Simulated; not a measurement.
# P₂F (quartet): PBE, BLYP, r2SCAN, B97M-V, PBE0, B3LYP over vertical spin and charge gaps, def2-QZVPP

Aim: run P₂F (quartet) with these functionals over vertical spin and charge gaps, and hold them against the top wave-function level at the same points.

Program: an electronic-structure code, Gaussian basis. Level of theory: def2-QZVPP, all electrons in the functionals. These are calculated values, not measurements.

Plan: PBE, BLYP, r2SCAN, B97M-V, PBE0, B3LYP, at charge 0, quartet; charge 0, doublet; charge 0, sextet; charge 1, triplet; charge 1, quintet.

## 1. The geometry

The geometry is a PBE0/def2-TZVP stationary point (not a proven minimum).

3 atoms, charge 0, spin multiplicity 4.

Atoms are counted from 1 here; the program's logs count them from 0.

Bond lengths: F1–P2 1.607 Å, P2–P3 2.278 Å. Angles: F1–P2–P3 98.1°.

No dispersion term is added; B97M-V holds VV10 nonlocal correlation. B3LYP takes the VWN-RPA correlation.

The geometry shown and the zero of energy belong to the point charge 0, quartet. The yardstick, UCCSD(T), and other wave-function levels (R restricted, U unrestricted, valence and pair active spaces) come from earlier runs.

## 2. PBE, charge 0, quartet

Input file in.yaml:

```yaml
crystal:
  periodic: [false, false, false]
  atoms:
    - {symbol: F, position_ang: [0.000000, -0.771205, 1.406859]}
    - {symbol: P, position_ang: [0.000000, 0.637627, 0.634340]}
    - {symbol: P, position_ang: [0.000000, -0.164593, -1.497266]}
basis:
  gaussian: {orbitals: "def2-QZVPP.json"}
magnetization: {spin_polarized: true, initial_magnetization: 3}
hamiltonian: {xc: {name: PBE}}
output: {orbitals: {seedname: orbitals}}
```

Launch:

```console
$ dft run in.yaml --threads 1 --pin off --events-out ev --progress --plain --max-ram 2393MiB
```

The program printed, cut to the lines that bear on the results:

```text
Functional definition: PBE
  name "PBE"
  cite "Perdew, Burke & Ernzerhof, Phys. Rev. Lett. 77, 3865 (1996) doi:10.1103/PhysRevLett.77.3865"
  parent pbe
[...]
871 factors; their error is unknown
[...]
mean field -21283.61239929 eV, -782.1583291232 hartree, gradient 5.4e-5 eV, S^2 3.761829; 5 other end points of the search recorded, 0 dependent functions left out
reference -21283.61243479 eV, -782.1583304277 hartree; 21, 18 occupied and 176, 179 virtual orbitals, 871 factors
Total energy: -21283.61243479 eV, -782.1583304277 hartree
```

It took 16 s on 1 thread of Arm Neoverse V1, shared host; peak memory 0.38 GiB.

From the report: ⟨S²⟩ of the determinant 3.762 (pure quartet: 3.75).

## 3. PBE, charge 0, doublet

in.yaml: that of step 2 with these lines changed.

```diff
@@ -8,3 +8,3 @@
   gaussian: {orbitals: "def2-QZVPP.json"}
-magnetization: {spin_polarized: true, initial_magnetization: 3}
+magnetization: {spin_polarized: true, initial_magnetization: 1}
 hamiltonian: {xc: {name: PBE}}
```

Same command.

The program printed, cut to the lines that bear on the results:

```text
Functional definition: PBE
  name "PBE"
  cite "Perdew, Burke & Ernzerhof, Phys. Rev. Lett. 77, 3865 (1996) doi:10.1103/PhysRevLett.77.3865"
  parent pbe
[...]
871 factors; their error is unknown
[...]
mean field -21284.81948734 eV, -782.2026887909 hartree, gradient 3.5e-5 eV, S^2 0.823498; 5 other end points of the search recorded, 0 dependent functions left out
reference -21284.81952000 eV, -782.2026899911 hartree; 20, 19 occupied and 177, 178 virtual orbitals, 871 factors
Total energy: -21284.81952000 eV, -782.2026899911 hartree
```

Run time: 22 s. Hardware: 1 thread of Arm Neoverse V1, shared host; peak memory 0.42 GiB.

From the report: ⟨S²⟩ of the determinant 0.823 (pure doublet: 0.75).

From charge 0, quartet: -116.5 kJ/mol.

## 4. PBE, charge 0, sextet

in.yaml: that of step 3 with these lines changed.

```diff
@@ -8,3 +8,3 @@
   gaussian: {orbitals: "def2-QZVPP.json"}
-magnetization: {spin_polarized: true, initial_magnetization: 1}
+magnetization: {spin_polarized: true, initial_magnetization: 5}
 hamiltonian: {xc: {name: PBE}}
```

The command is unchanged.

The program printed, cut to the lines that bear on the results:

```text
Functional definition: PBE
  name "PBE"
  cite "Perdew, Burke & Ernzerhof, Phys. Rev. Lett. 77, 3865 (1996) doi:10.1103/PhysRevLett.77.3865"
  parent pbe
[...]
871 factors; their error is unknown
[...]
mean field -21279.52793235 eV, -782.0082277316 hartree, gradient 1.2e-5 eV, S^2 8.752823; 3 other end points of the search recorded, 0 dependent functions left out
reference -21279.52797031 eV, -782.0082291266 hartree; 22, 17 occupied and 175, 180 virtual orbitals, 871 factors
Total energy: -21279.52797031 eV, -782.0082291266 hartree
```

Wall time 14 s (1 thread of Arm Neoverse V1, shared host); peak memory 0.36 GiB.

From the report: ⟨S²⟩ of the determinant 8.753 (pure sextet: 8.75).

From charge 0, quartet: +394.1 kJ/mol.

## 5. PBE, charge 1, triplet

in.yaml: that of step 4 with these lines changed.

```diff
@@ -8,3 +8,4 @@
   gaussian: {orbitals: "def2-QZVPP.json"}
-magnetization: {spin_polarized: true, initial_magnetization: 5}
+total_charge: 1
+magnetization: {spin_polarized: true, initial_magnetization: 2}
 hamiltonian: {xc: {name: PBE}}
```

Same command.

The program printed, cut to the lines that bear on the results:

```text
Functional definition: PBE
  name "PBE"
  cite "Perdew, Burke & Ernzerhof, Phys. Rev. Lett. 77, 3865 (1996) doi:10.1103/PhysRevLett.77.3865"
  parent pbe
[...]
871 factors; their error is unknown
[...]
mean field -21275.53097377 eV, -781.8613422132 hartree, gradient 2.8e-5 eV, S^2 2.006761; 10 other end points of the search recorded, 0 dependent functions left out
reference -21275.53101108 eV, -781.8613435842 hartree; 20, 18 occupied and 177, 179 virtual orbitals, 871 factors
Total energy: -21275.53101108 eV, -781.8613435842 hartree
```

It took 32 s on 1 thread of Arm Neoverse V1, shared host; peak memory 0.41 GiB.

From the report: ⟨S²⟩ of the determinant 2.007 (pure triplet: 2.00).

From charge 0, quartet: +779.7 kJ/mol.

## 6. PBE, charge 1, quintet

in.yaml: that of step 5 with these lines changed.

```diff
@@ -9,3 +9,3 @@
 total_charge: 1
-magnetization: {spin_polarized: true, initial_magnetization: 2}
+magnetization: {spin_polarized: true, initial_magnetization: 4}
 hamiltonian: {xc: {name: PBE}}
```

Launched as before.

The program printed, cut to the lines that bear on the results:

```text
Functional definition: PBE
  name "PBE"
  cite "Perdew, Burke & Ernzerhof, Phys. Rev. Lett. 77, 3865 (1996) doi:10.1103/PhysRevLett.77.3865"
  parent pbe
[...]
871 factors; their error is unknown
[...]
mean field -21273.98031275 eV, -781.8043564717 hartree, gradient 7.7e-6 eV, S^2 6.004493; 0 other end points of the search recorded, 0 dependent functions left out
reference -21273.98035349 eV, -781.8043579688 hartree; 21, 17 occupied and 176, 180 virtual orbitals, 871 factors
Total energy: -21273.98035349 eV, -781.8043579688 hartree
```

Wall time 5.5 s (1 thread of Arm Neoverse V1, shared host).

From the report: ⟨S²⟩ of the determinant 6.004 (pure quintet: 6.00).

From charge 0, quartet: +929.4 kJ/mol.

## 7. BLYP, charge 0, quartet

in.yaml: that of step 6 with these lines changed.

```diff
@@ -8,5 +8,3 @@
   gaussian: {orbitals: "def2-QZVPP.json"}
-total_charge: 1
-magnetization: {spin_polarized: true, initial_magnetization: 4}
-hamiltonian: {xc: {name: PBE}}
-output: {orbitals: {seedname: orbitals}}
+magnetization: {spin_polarized: true, initial_magnetization: 3}
+hamiltonian: {xc: {name: BLYP}}
```

Launched as before.

The program printed, cut to the lines that bear on the results:

```text
Functional definition: BLYP
  name "BLYP"
  cite "Becke, Phys. Rev. A 38, 3098 (1988) doi:10.1103/PhysRevA.38.3098"
  cite "Lee, Yang & Parr, Phys. Rev. B 37, 785 (1988) doi:10.1103/PhysRevB.37.785"
[...]
871 factors; their error is unknown
[...]
mean field -21294.73152878 eV, -782.5669495951 hartree, gradient 4.9e-5 eV, S^2 3.758943; 5 other end points of the search recorded, 0 dependent functions left out
reference -21294.73180042 eV, -782.5669595777 hartree; 21, 18 occupied and 176, 179 virtual orbitals, 871 factors
Total energy: -21294.73180042 eV, -782.5669595777 hartree
```

Wall time 16 s (1 thread of Arm Neoverse V1, shared host); peak memory 0.38 GiB.

From the report: ⟨S²⟩ of the determinant 3.759 (pure quartet: 3.75).

## 8. BLYP, charge 0, doublet

in.yaml: that of step 7 with these lines changed.

```diff
@@ -8,3 +8,3 @@
   gaussian: {orbitals: "def2-QZVPP.json"}
-magnetization: {spin_polarized: true, initial_magnetization: 3}
+magnetization: {spin_polarized: true, initial_magnetization: 1}
 hamiltonian: {xc: {name: BLYP}}
```

The command is unchanged.

The program printed, cut to the lines that bear on the results:

```text
Functional definition: BLYP
  name "BLYP"
  cite "Becke, Phys. Rev. A 38, 3098 (1988) doi:10.1103/PhysRevA.38.3098"
  cite "Lee, Yang & Parr, Phys. Rev. B 37, 785 (1988) doi:10.1103/PhysRevB.37.785"
[...]
871 factors; their error is unknown
[...]
mean field -21296.03825729 eV, -782.6149709822 hartree, gradient 3.9e-5 eV, S^2 0.790498; 6 other end points of the search recorded, 0 dependent functions left out
reference -21296.03852631 eV, -782.6149808685 hartree; 20, 19 occupied and 177, 178 virtual orbitals, 871 factors
Total energy: -21296.03852631 eV, -782.6149808685 hartree
```

Wall time 26 s (1 thread of Arm Neoverse V1, shared host); peak memory 0.41 GiB.

From the report: ⟨S²⟩ of the determinant 0.790 (pure doublet: 0.75).

From charge 0, quartet: -126.1 kJ/mol.

## 9. BLYP, charge 0, sextet

in.yaml: that of step 8 with these lines changed.

```diff
@@ -8,3 +8,3 @@
   gaussian: {orbitals: "def2-QZVPP.json"}
-magnetization: {spin_polarized: true, initial_magnetization: 1}
+magnetization: {spin_polarized: true, initial_magnetization: 5}
 hamiltonian: {xc: {name: BLYP}}
```

Same command.

The program printed, cut to the lines that bear on the results:

```text
Functional definition: BLYP
  name "BLYP"
  cite "Becke, Phys. Rev. A 38, 3098 (1988) doi:10.1103/PhysRevA.38.3098"
  cite "Lee, Yang & Parr, Phys. Rev. B 37, 785 (1988) doi:10.1103/PhysRevB.37.785"
[...]
871 factors; their error is unknown
[...]
mean field -21290.49590036 eV, -782.4112931218 hartree, gradient 7.5e-6 eV, S^2 8.752518; 3 other end points of the search recorded, 0 dependent functions left out
reference -21290.49617715 eV, -782.4113032935 hartree; 22, 17 occupied and 175, 180 virtual orbitals, 871 factors
Total energy: -21290.49617715 eV, -782.4113032935 hartree
```

It took 13 s on 1 thread of Arm Neoverse V1, shared host; peak memory 0.36 GiB.

From the report: ⟨S²⟩ of the determinant 8.753 (pure sextet: 8.75).

From charge 0, quartet: +408.7 kJ/mol.

## 10. BLYP, charge 1, triplet

in.yaml: that of step 9 with these lines changed.

```diff
@@ -8,3 +8,4 @@
   gaussian: {orbitals: "def2-QZVPP.json"}
-magnetization: {spin_polarized: true, initial_magnetization: 5}
+total_charge: 1
+magnetization: {spin_polarized: true, initial_magnetization: 2}
 hamiltonian: {xc: {name: BLYP}}
```

Launched as before.

The program printed, cut to the lines that bear on the results:

```text
Functional definition: BLYP
  name "BLYP"
  cite "Becke, Phys. Rev. A 38, 3098 (1988) doi:10.1103/PhysRevA.38.3098"
  cite "Lee, Yang & Parr, Phys. Rev. B 37, 785 (1988) doi:10.1103/PhysRevB.37.785"
[...]
871 factors; their error is unknown
[...]
mean field -21286.88547143 eV, -782.2786123058 hartree, gradient 9.9e-6 eV, S^2 2.004968; 10 other end points of the search recorded, 0 dependent functions left out
reference -21286.88574792 eV, -782.2786224666 hartree; 20, 18 occupied and 177, 179 virtual orbitals, 871 factors
Total energy: -21286.88574792 eV, -782.2786224666 hartree
```

Wall time 30 s (1 thread of Arm Neoverse V1, shared host); peak memory 0.41 GiB.

From the report: ⟨S²⟩ of the determinant 2.005 (pure triplet: 2.00).

From charge 0, quartet: +757.0 kJ/mol.

## 11. BLYP, charge 1, quintet

in.yaml: that of step 10 with these lines changed.

```diff
@@ -9,3 +9,3 @@
 total_charge: 1
-magnetization: {spin_polarized: true, initial_magnetization: 2}
+magnetization: {spin_polarized: true, initial_magnetization: 4}
 hamiltonian: {xc: {name: BLYP}}
```

The command is unchanged.

The program printed, cut to the lines that bear on the results:

```text
Functional definition: BLYP
  name "BLYP"
  cite "Becke, Phys. Rev. A 38, 3098 (1988) doi:10.1103/PhysRevA.38.3098"
  cite "Lee, Yang & Parr, Phys. Rev. B 37, 785 (1988) doi:10.1103/PhysRevB.37.785"
[...]
871 factors; their error is unknown
[...]
mean field -21285.20001608 eV, -782.2166729642 hartree, gradient 1.2e-5 eV, S^2 6.003681; 0 other end points of the search recorded, 0 dependent functions left out
reference -21285.20029619 eV, -782.2166832580 hartree; 21, 17 occupied and 176, 180 virtual orbitals, 871 factors
Total energy: -21285.20029619 eV, -782.2166832580 hartree
```

Run time: 7 s. Hardware: 1 thread of Arm Neoverse V1, shared host.

From the report: ⟨S²⟩ of the determinant 6.004 (pure quintet: 6.00).

From charge 0, quartet: +919.7 kJ/mol.

## 12. r2SCAN, charge 0, quartet

in.yaml: that of step 11 with these lines changed.

```diff
@@ -8,4 +8,3 @@
   gaussian: {orbitals: "def2-QZVPP.json"}
-total_charge: 1
-magnetization: {spin_polarized: true, initial_magnetization: 4}
-hamiltonian: {xc: {name: BLYP}}
+magnetization: {spin_polarized: true, initial_magnetization: 3}
+hamiltonian: {xc: {name: r2SCAN}}
```

The command is unchanged.

The program printed, cut to the lines that bear on the results:

```text
Functional definition: r2SCAN
  name "r2SCAN"
  cite "Furness, Kaplan, Ning, Perdew & Sun, J. Phys. Chem. Lett. 11, 8208 (2020) doi:10.1021/acs.jpclett.0c02405"
  cite "Furness, Kaplan, Ning, Perdew & Sun, J. Phys. Chem. Lett. 11, 9248 (2020) doi:10.1021/acs.jpclett.0c03077"
  parent r2scan
[...]
871 factors; their error is unknown
[...]
mean field -21292.07444671 eV, -782.4693036302 hartree, gradient 4.3e-5 eV, S^2 3.775027; 4 other end points of the search recorded, 0 dependent functions left out
reference -21292.07445962 eV, -782.4693041046 hartree; 21, 18 occupied and 176, 179 virtual orbitals, 871 factors
Total energy: -21292.07445962 eV, -782.4693041046 hartree
```

Run time: 30 s. Hardware: 1 thread of Arm Neoverse V1, shared host; peak memory 0.42 GiB.

From the report: ⟨S²⟩ of the determinant 3.775 (pure quartet: 3.75).

## 13. r2SCAN, charge 0, doublet

in.yaml: that of step 12 with these lines changed.

```diff
@@ -8,3 +8,3 @@
   gaussian: {orbitals: "def2-QZVPP.json"}
-magnetization: {spin_polarized: true, initial_magnetization: 3}
+magnetization: {spin_polarized: true, initial_magnetization: 1}
 hamiltonian: {xc: {name: r2SCAN}}
```

The command is unchanged.

The program printed, cut to the lines that bear on the results:

```text
Functional definition: r2SCAN
  name "r2SCAN"
  cite "Furness, Kaplan, Ning, Perdew & Sun, J. Phys. Chem. Lett. 11, 8208 (2020) doi:10.1021/acs.jpclett.0c02405"
  cite "Furness, Kaplan, Ning, Perdew & Sun, J. Phys. Chem. Lett. 11, 9248 (2020) doi:10.1021/acs.jpclett.0c03077"
  parent r2scan
[...]
871 factors; their error is unknown
[...]
mean field -21293.11470757 eV, -782.5075325118 hartree, gradient 1.4e-5 eV, S^2 1.002085; 2 other end points of the search recorded, 0 dependent functions left out
reference -21293.11472015 eV, -782.5075329740 hartree; 20, 19 occupied and 177, 178 virtual orbitals, 871 factors
Total energy: -21293.11472015 eV, -782.5075329740 hartree
```

It took 24 s on 1 thread of Arm Neoverse V1, shared host; peak memory 0.4 GiB.

From the report: ⟨S²⟩ of the determinant 1.002 (pure doublet: 0.75).

From charge 0, quartet: -100.4 kJ/mol.

## 14. r2SCAN, charge 0, sextet

in.yaml: that of step 13 with these lines changed.

```diff
@@ -8,3 +8,3 @@
   gaussian: {orbitals: "def2-QZVPP.json"}
-magnetization: {spin_polarized: true, initial_magnetization: 1}
+magnetization: {spin_polarized: true, initial_magnetization: 5}
 hamiltonian: {xc: {name: r2SCAN}}
```

Launched as before.

The program printed, cut to the lines that bear on the results:

```text
Functional definition: r2SCAN
  name "r2SCAN"
  cite "Furness, Kaplan, Ning, Perdew & Sun, J. Phys. Chem. Lett. 11, 8208 (2020) doi:10.1021/acs.jpclett.0c02405"
  cite "Furness, Kaplan, Ning, Perdew & Sun, J. Phys. Chem. Lett. 11, 9248 (2020) doi:10.1021/acs.jpclett.0c03077"
  parent r2scan
[...]
871 factors; their error is unknown
[...]
mean field -21287.96618949 eV, -782.3183279621 hartree, gradient 7.4e-6 eV, S^2 8.754729; 3 other end points of the search recorded, 0 dependent functions left out
reference -21287.96620312 eV, -782.3183284630 hartree; 22, 17 occupied and 175, 180 virtual orbitals, 871 factors
Total energy: -21287.96620312 eV, -782.3183284630 hartree
```

Wall time 27 s (1 thread of Arm Neoverse V1, shared host); peak memory 0.4 GiB.

From the report: ⟨S²⟩ of the determinant 8.755 (pure sextet: 8.75).

From charge 0, quartet: +396.4 kJ/mol.

## 15. r2SCAN, charge 1, triplet

in.yaml: that of step 14 with these lines changed.

```diff
@@ -8,3 +8,4 @@
   gaussian: {orbitals: "def2-QZVPP.json"}
-magnetization: {spin_polarized: true, initial_magnetization: 5}
+total_charge: 1
+magnetization: {spin_polarized: true, initial_magnetization: 2}
 hamiltonian: {xc: {name: r2SCAN}}
```

The command is unchanged.

The program printed, cut to the lines that bear on the results:

```text
Functional definition: r2SCAN
  name "r2SCAN"
  cite "Furness, Kaplan, Ning, Perdew & Sun, J. Phys. Chem. Lett. 11, 8208 (2020) doi:10.1021/acs.jpclett.0c02405"
  cite "Furness, Kaplan, Ning, Perdew & Sun, J. Phys. Chem. Lett. 11, 9248 (2020) doi:10.1021/acs.jpclett.0c03077"
  parent r2scan
[...]
871 factors; their error is unknown
[...]
mean field -21283.72847236 eV, -782.1625947299 hartree, gradient 1.5e-5 eV, S^2 2.012978; 8 other end points of the search recorded, 0 dependent functions left out
reference -21283.72848597 eV, -782.1625952299 hartree; 20, 18 occupied and 177, 179 virtual orbitals, 871 factors
Total energy: -21283.72848597 eV, -782.1625952299 hartree
```

Run time: 53 s. Hardware: 1 thread of Arm Neoverse V1, shared host; peak memory 0.43 GiB.

From the report: ⟨S²⟩ of the determinant 2.013 (pure triplet: 2.00).

From charge 0, quartet: +805.3 kJ/mol.

## 16. r2SCAN, charge 1, quintet

in.yaml: that of step 15 with these lines changed.

```diff
@@ -9,3 +9,3 @@
 total_charge: 1
-magnetization: {spin_polarized: true, initial_magnetization: 2}
+magnetization: {spin_polarized: true, initial_magnetization: 4}
 hamiltonian: {xc: {name: r2SCAN}}
```

Launched as before.

The program printed, cut to the lines that bear on the results:

```text
Functional definition: r2SCAN
  name "r2SCAN"
  cite "Furness, Kaplan, Ning, Perdew & Sun, J. Phys. Chem. Lett. 11, 8208 (2020) doi:10.1021/acs.jpclett.0c02405"
  cite "Furness, Kaplan, Ning, Perdew & Sun, J. Phys. Chem. Lett. 11, 9248 (2020) doi:10.1021/acs.jpclett.0c03077"
  parent r2scan
[...]
871 factors; their error is unknown
[...]
mean field -21282.38244751 eV, -782.1131292291 hartree, gradient 6.5e-5 eV, S^2 6.010972; 0 other end points of the search recorded, 0 dependent functions left out
reference -21282.38246189 eV, -782.1131297576 hartree; 21, 17 occupied and 176, 180 virtual orbitals, 871 factors
Total energy: -21282.38246189 eV, -782.1131297576 hartree
```

Wall time 14 s (1 thread of Arm Neoverse V1, shared host); peak memory 0.27 GiB.

From the report: ⟨S²⟩ of the determinant 6.011 (pure quintet: 6.00).

From charge 0, quartet: +935.1 kJ/mol.

## 17. B97M-V, charge 0, quartet

in.yaml: that of step 16 with these lines changed.

```diff
@@ -8,4 +8,3 @@
   gaussian: {orbitals: "def2-QZVPP.json"}
-total_charge: 1
-magnetization: {spin_polarized: true, initial_magnetization: 4}
-hamiltonian: {xc: {name: r2SCAN}}
+magnetization: {spin_polarized: true, initial_magnetization: 3}
+hamiltonian: {xc: {name: B97M-V}}
```

The command is unchanged.

The program printed, cut to the lines that bear on the results:

```text
Functional definition: B97M-V
  name "B97M-V"
  cite "Mardirossian & Head-Gordon, J. Chem. Phys. 142, 074111 (2015) doi:10.1063/1.4907719"
  cite "Becke, J. Chem. Phys. 107, 8554 (1997) doi:10.1063/1.475007"
  cite "Vydrov & Van Voorhis, J. Chem. Phys. 133, 244103 (2010) doi:10.1063/1.3521275"
  # Of w^i u^j: cxij and so on, Table III.
[...]
  gx(w, u) = cx00 + cx01*u + cx02*u^2 + (cx10 + cx11*u)*w
[...]
  gos(w, u) = cos00 + cos01*u + cos03*u^3 + cos10*w + cos32*w^3*u^2
[...]
      + integral(e_c_pw_mod_opposite_spin*gos(b97_w_opposite, b97_u_opposite)) + vv10(b, c)
871 factors; their error is unknown
[...]
mean field -21288.55775038 eV, -782.3400674238 hartree, gradient 4.4e-5 eV, S^2 3.764661; 4 other end points of the search recorded, 0 dependent functions left out
reference -21288.55779959 eV, -782.3400692322 hartree; 21, 18 occupied and 176, 179 virtual orbitals, 871 factors
Total energy: -21288.55779959 eV, -782.3400692322 hartree
```

It took 46 s on 1 thread of Arm Neoverse V1, shared host; peak memory 0.48 GiB.

From the report: ⟨S²⟩ of the determinant 3.765 (pure quartet: 3.75).

## 18. B97M-V, charge 0, doublet

in.yaml: that of step 17 with these lines changed.

```diff
@@ -8,3 +8,3 @@
   gaussian: {orbitals: "def2-QZVPP.json"}
-magnetization: {spin_polarized: true, initial_magnetization: 3}
+magnetization: {spin_polarized: true, initial_magnetization: 1}
 hamiltonian: {xc: {name: B97M-V}}
```

Same command.

The program printed, cut to the lines that bear on the results:

```text
Functional definition: B97M-V
  name "B97M-V"
  cite "Mardirossian & Head-Gordon, J. Chem. Phys. 142, 074111 (2015) doi:10.1063/1.4907719"
  cite "Becke, J. Chem. Phys. 107, 8554 (1997) doi:10.1063/1.475007"
  cite "Vydrov & Van Voorhis, J. Chem. Phys. 133, 244103 (2010) doi:10.1063/1.3521275"
  # Of w^i u^j: cxij and so on, Table III.
[...]
  gx(w, u) = cx00 + cx01*u + cx02*u^2 + (cx10 + cx11*u)*w
[...]
  gos(w, u) = cos00 + cos01*u + cos03*u^3 + cos10*w + cos32*w^3*u^2
[...]
      + integral(e_c_pw_mod_opposite_spin*gos(b97_w_opposite, b97_u_opposite)) + vv10(b, c)
871 factors; their error is unknown
[...]
mean field -21289.70063658 eV, -782.3820677171 hartree, gradient 3.4e-5 eV, S^2 0.897678; 5 other end points of the search recorded, 0 dependent functions left out
reference -21289.70068242 eV, -782.3820694014 hartree; 20, 19 occupied and 177, 178 virtual orbitals, 871 factors
Total energy: -21289.70068242 eV, -782.3820694014 hartree
```

Run time: 52 s. Hardware: 1 thread of Arm Neoverse V1, shared host; peak memory 0.48 GiB.

From the report: ⟨S²⟩ of the determinant 0.898 (pure doublet: 0.75).

From charge 0, quartet: -110.3 kJ/mol.

[end of part 1 of 2]
